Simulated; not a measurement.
SiC (wurtzite, P6_3mc) is relaxed with DFT-LDA with PAW potentials. What lattice parameters of the conventional cell result?

a = 3.056 Å, c = 5.016 Å.

Is it a metal or does it have a gap at this level?

A gap of 2.13 eV, indirect.

Measured, for comparison: gap (eV) 3.33 [temperature not stated; as given in Daiki Deguchi, Kazunori Sato, Hiori Kino et al., Japanese Journal of Applied Physics (2016), arXiv:1512.06930] against 2.13; a (Å) 3.076 [room temperature; as given in Beate Paulus, Fa-Jian Shi, Hermann Stoll, Journal of Physics Condensed Matter (1997), arXiv:cond-mat/9701136] against 3.056; c (Å) 5.048 [room temperature; as given in Beate Paulus, Fa-Jian Shi, Hermann Stoll, Journal of Physics Condensed Matter (1997), arXiv:cond-mat/9701136] against 5.016. The calculation is for a static lattice.

The cell was relaxed with LDA under the symmetry of its start; phonons on a q-mesh show no instability.

Potentials: the earlier of the program's two PAW sets. The files were generated under PBE; for other functionals the program regenerates the frozen cores, and for LDA and PBEsol the local potential too.
